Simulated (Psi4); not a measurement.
**C3H4O2 (2-oxetanone): HF/def2-SVP**

Aim: the vertical ionisation energy of C3H4O2 (2-oxetanone) at HF/def2-SVP, from 2 runs. 

The results are computed with Psi4 1.11.

1 further run of the same task is left out (set aside as unsound or not needed).

**Measured values to compare with.**

From NIST CCCBDB, for the gas: dipole moment 4.18 D.

The results are compared with them further down.

### Step 1. The molecule

C3H4O2: 9 atoms, total charge 0, spin state singlet. As SMILES, `O=C1CCO1`. Geometry: relaxed at PBE0-D4/def2-TZVP.

Bond lengths: O1–C2 1.183 Å, C2–C3 1.518 Å, C3–C4 1.525 Å, C2–O5 1.364 Å, C4–O5 1.455 Å, C3–H6 1.089 Å, C3–H7 1.089 Å, C4–H8 1.090 Å, C4–H9 1.090 Å. Some angles: O1–C2–C3 138.0°, O1–C2–O5 127.8°, C3–C2–O5 94.2°, C2–C3–C4 83.5°, C3–C4–O5 90.4°, C2–O5–C4 91.9°, C2–C3–H6 114.0°, C2–C3–H7 113.9°, C4–C3–H6 116.7°, C4–C3–H7 116.7°.

### Step 2. Energy and gradient at HF/def2-SVP

input.json

```json
{
 "schema_name": "qcschema_input",
 "schema_version": 1,
 "molecule": {
  "schema_name": "qcschema_molecule",
  "schema_version": 2,
  "symbols": ["O", "C", "C", "C", "O", "H", "H", "H", "H"],
  "geometry": [-0.49206579, 0.87930846, -4.31396128, -0.47662672, 0.42819304, -2.1245057, 1.45654421, 0.03904174, -0.0407047, -0.87785337, -0.34935367, 1.60396174, -2.5039627, 0.06585696, -0.57311614, 2.67112788, -1.59833036, -0.32295419, 2.60141588, 1.70228419, 0.35797082, -1.15447148, -2.24285925, 2.36412297, -1.22410789, 1.07585888, 3.04916759],
  "molecular_charge": 0,
  "molecular_multiplicity": 1,
  "fix_symmetry": "c1",
  "fix_com": true,
  "fix_orientation": true
 },
 "driver": "gradient",
 "model": {
  "method": "scf",
  "basis": "def2-SVP"
 },
 "keywords": {
  "puream": true,
  "e_convergence": 1e-09,
  "d_convergence": 1e-08,
  "scf_type": "pk"
 }
}
```

Launch:

```console
psi4 --qcschema input.json -n 1 --memory 1600MB
```

stdout (excerpt; [...] marks lines left out):

```text
[...]
  Running in c1 symmetry.
[...]
  Nuclear repulsion =  172.608196829584784
[...]
  Multiplicity = 1
[...]
  Nalpha       = 19
  Nbeta        = 19
[...]
    Number of basis functions: 90
[...]
   @RHF iter   1:  -265.30844248777038   -3.90468e-01   5.67322e-03 DIIS/ADIIS
[...]
   @RHF iter  13:  -265.43449133102172   -1.53477e-12   4.64237e-09 DIIS
[...]
    Orbital Energies [Eh]
    ---------------------
    Doubly Occupied:
       1A    -20.596333     2A    -20.551674     3A    -11.390783
       4A    -11.317860     5A    -11.270158     6A     -1.461174
       7A     -1.372428     8A     -1.051777     9A     -0.917545
      10A     -0.754405    11A     -0.718304    12A     -0.705880
      13A     -0.682682    14A     -0.578620    15A     -0.574776
      16A     -0.571604    17A     -0.528406    18A     -0.463435
      19A     -0.450329
[...]
  @RHF Final Energy:  -265.43449133102172
   => Energetics <=
    Nuclear Repulsion Energy =            172.6081968295847844
    One-Electron Energy =                -704.1690328073849514
    Two-Electron Energy =                 266.1263446467784206
    Total Energy =                       -265.4344913310217180
[...]
 Multipole Moments:
 ------------------------------------------------------------------------------------
     Multipole            Electronic (a.u.)      Nuclear  (a.u.)        Total (a.u.)
 ------------------------------------------------------------------------------------
 L = 1.  Multiply by 2.5417464519 to convert [e a0] to [Debye]
 Dipole X            :         21.3644839          -20.4618788            0.9026051
 Dipole Y            :         -7.5208460            7.2055635           -0.3152825
 Dipole Z            :         38.6362177          -37.0158041            1.6204136
 Magnitude           :                                                    1.8814460
[...]
  -Total Gradient:
     Atom            X                  Y                   Z
    ------   -----------------  -----------------  -----------------
       1       -0.002236301286     0.007515189982    -0.036670499951
       2        0.020903333951    -0.004565662347     0.024221702929
       3        0.000488111483    -0.000803140729     0.003879751229
       4        0.013622924106    -0.000893193049     0.005717209832
       5       -0.032173922332    -0.000998745281     0.001606082816
       6        0.000167044909    -0.000483411350     0.000083303424
       7        0.000154138893     0.000430062338     0.000278245889
       8       -0.000419654340    -0.002141533732     0.000018886032
       9       -0.000505675386     0.001940434168     0.000865317800
[...]
```

It took 3.9 s on 1 thread of Intel Xeon 6975P-C (Granite Rapids), shared host; peak memory 0.31 GiB.

### Step 3. The doublet cation at the same level

job.inp

```
memory 1600 MB

molecule m {
  1 2
  O     -0.260390     0.465310    -2.282850
  C     -0.252220     0.226590    -1.124240
  C      0.770770     0.020660    -0.021540
  C     -0.464540    -0.184870     0.848780
  O     -1.325040     0.034850    -0.303280
  H      1.413500    -0.845800    -0.170900
  H      1.376610     0.900810     0.189430
  H     -0.610920    -1.186870     1.251040
  H     -0.647770     0.569320     1.613550
  symmetry c1
}

set {
  reference uhf
  puream true
  e_convergence 1e-09
  d_convergence 1e-08
  scf_type pk
  maxiter 100
}

E, wfn = gradient('scf/def2-SVP', return_wfn=True)
oeprop(wfn, 'WIBERG_LOWDIN_INDICES', 'MAYER_INDICES', 'DIPOLE', title='SCF')
print_variables()
```

Launch:

```console
psi4 job.inp job.out -n 1
```

job.out (excerpt; [...] marks lines left out):

```text
[...]
  Running in c1 symmetry.
[...]
  Nuclear repulsion =  172.608196698431783
[...]
  Multiplicity = 2
[...]
  Nalpha       = 19
  Nbeta        = 18
[...]
    Number of basis functions: 90
[...]
   @UHF iter   1:  -264.83595920802043    8.20151e-02   5.91230e-03 DIIS/ADIIS
[...]
   @UHF iter  26:  -265.06171672882414   -7.04858e-12   8.54615e-09 DIIS
[...]
   @S^2 Observed:                9.877524128E-01
[...]
  @UHF Final Energy:  -265.06171672882414
   => Energetics <=
    Nuclear Repulsion Energy =            172.6081966984317830
    One-Electron Energy =                -693.3601249700055860
    Two-Electron Energy =                 255.6902115427496369
    Total Energy =                       -265.0617167288241376
  UHF NO Occupations:
  HONO-2 :   17  A 1.9980649
  HONO-1 :   18  A 1.8806934
[...]
  -Total Gradient:
     Atom            X                  Y                   Z
    ------   -----------------  -----------------  -----------------
       1        0.020814962704    -0.004396806236     0.023437808773
       2       -0.042701894697     0.005368117295    -0.030408551775
       3        0.006869456955    -0.001730296231     0.009019774940
       4       -0.026101167857     0.003420164327    -0.019250341941
       5        0.021786240253    -0.001817358557     0.011059749265
       6        0.000580029184     0.000248081282    -0.000300638879
       7        0.000591765260    -0.000072197624    -0.000360481054
       8        0.009073825005    -0.000174822652     0.003469420328
       9        0.009086783194    -0.000844881604     0.003333260342
[...]
 Multipole Moments:
 ------------------------------------------------------------------------------------
     Multipole            Electronic (a.u.)      Nuclear  (a.u.)        Total (a.u.)
 ------------------------------------------------------------------------------------
 L = 1.  Multiply by 2.5417464519 to convert [e a0] to [Debye]
 Dipole X            :         -2.2428633            2.6373694            0.3945062
 Dipole Y            :          0.6252828           -0.9520404           -0.3267577
 Dipole Z            :         -3.2596919            4.8840154            1.6243236
 Magnitude           :                                                    1.7031831
[...]
```

Wall time 4.8 s (1 thread of Intel Xeon 6975P-C (Granite Rapids), shared host); peak memory 0.31 GiB.

### Step 4. Results

At HF/def2-SVP:

```
                                          quantity          value
                      singlet C3H4O2: total energy  -265.43449 Eh
                     singlet C3H4O2: dipole moment         4.78 D
                       singlet C3H4O2: HOMO energy      -12.25 eV
                       singlet C3H4O2: LUMO energy        4.50 eV
                     singlet C3H4O2: HOMO–LUMO gap       16.75 eV
          singlet C3H4O2: largest force on an atom     1.928 eV/Å
                      doublet cation: total energy  -265.06172 Eh
doublet cation: HOMO energy (highest over α and β)      -19.87 eV
 doublet cation: LUMO energy (lowest over α and β)       -7.67 eV
                              doublet cation: ⟨S²⟩          0.988
          doublet cation: largest force on an atom     2.710 eV/Å
vertical ionisation energy (to the doublet cation)      10.144 eV
```

In words: Removing an electron at fixed nuclei costs 10.14 eV (979 kJ/mol). The largest force (singlet C3H4O2) is 1.93 eV/Å: the shape isn't a stationary point for this species at this level. The negative HOMO energy of the first species, 12.25 eV, lies 2.11 eV above that difference. At HF/def2-SVP: The measured dipole moment is 4.18 D (NIST CCCBDB); the computed value is 0.60 D (14 %) too high. ⟨S²⟩ (doublet cation) is 0.99 where a pure doublet has 0.75: the reference is spin-contaminated.
